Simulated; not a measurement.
## Property card for LaAlO3

LaAlO₃:
Space group Pm-3m (No. 221); a = b = c = 3.7715 Å, α = β = γ = 90.00°

| atom | site | symmetry | x | y | z |
|---|---|---|---|---|---|
| La | 1b | m-3m | 0.5000 | 0.5000 | 0.5000 |
| Al | 1a | m-3m | 0.0000 | 0.0000 | 0.0000 |
| O | 3d | 4/mm.m | 0.0000 | 0.0000 | 0.5000 |

Space group Pm-3m (No. 221), cubic perovskite; conventional cell a = 3.772 Å, b = 3.772 Å, c = 3.772 Å, α = 90.00°, β = 90.00°, γ = 90.00°.

Method: PBEsol in a plane-wave PAW code. The cell and atoms are relaxed at this level. Other levels are named where they apply.

Cell and energy:

```
Item                                                           Value
-----------------------------------------------------  -------------
Volume per atom                                             10.73 Å³
Density                                                   6.62 g/cm³
Formation energy from the elements (no fitted shifts)  -3.35 eV/atom
```

Electronic structure:

```
Property                                                                                                                      Result
-------------------------------------------------------------------------  ---------------------------------------------------------
Band gap                                                                                                          3.45 eV (indirect)
Valence-band maximum                                                                                                            at R
Conduction-band minimum                                                                                                         at Γ
Smallest direct gap on the standard path                                                                                     3.54 eV
Electron effective mass, band 1 of 2 at the edge                           0.65 along [100], 0.59 along [110], 0.53 along [111] (mₑ)
Electron effective mass, band 2 of 2 at the edge                           0.45 along [100], 0.49 along [110], 0.53 along [111] (mₑ)
Electron effective mass with spin–orbit coupling, band 1 of 2 at the edge  0.65 along [100], 0.58 along [110], 0.54 along [111] (mₑ)
Electron effective mass with spin–orbit coupling, band 2 of 2 at the edge  0.45 along [100], 0.49 along [110], 0.52 along [111] (mₑ)
HSE06 gap on the PBEsol cell                                                                                                 4.89 eV
Gap with spin–orbit coupling                                                                                                 3.44 eV
```

Mechanics:

```
Property                                                                      Result
--------------------------------------------  --------------------------------------
Bulk modulus (Birch–Murnaghan fit)                                           207 GPa
Pressure derivative B′                                                           4.3
Elastic constants (relaxed ions, GPa)                C11 = 360, C12 = 131, C44 = 159
Mechanical stability                          stable (all eigenvalues of C positive)
Hill bulk and shear moduli                                           208 and 140 GPa
Young's modulus                                                              342 GPa
Poisson's ratio                                                                 0.23
Debye temperature from the elastic constants                                   686 K
```

Dielectric response:

```
Item                                                                              Value
--------------------------------------------------------  -----------------------------
Electronic dielectric constant ε∞ (DFPT)                                           4.87
Static dielectric constant ε0 (ions relaxed, cell fixed)                           34.9
Born charges (a third of the trace)                       La +4.49, Al +2.90, O -2.46 e
```

Phonons:

```
Item                                                                     Result
--------------------------------------------------  ---------------------------
Highest zone-centre frequency (without LO–TO term)                     674 cm⁻¹
Zone-centre stability                                    no imaginary mode at Γ
Dynamical stability on the path                     unstable, down to 100i cm⁻¹
```

Measured values beside these (the calculation is for a static lattice, so differences also hold thermal and zero-point effects unless the basis says static lattice):

| quantity | measured | PBEsol | basis and source |
|---|---|---|---|
| a (Å) | 3.810 | 3.772 | high temperature; as given in Fedwa El-Mellouhi, Edward N. Brothers, Melissa J. Lucero et al., Physical Review B (2013), arXiv:1211.6371 |

This is a known high-temperature phase of the composition, computed here at zero pressure and temperature. The PBEsol relaxation kept the symmetry of its start. The references are the lowest solids computed at this level, not always the standard phases (solids in place of the gases). Spin–orbit coupling is left out wherever it is not named.

Potentials: the earlier of the program's two PAW sets. The files were generated under PBE; for other functionals the program regenerates the frozen cores, and for LDA and PBEsol the local potential too.
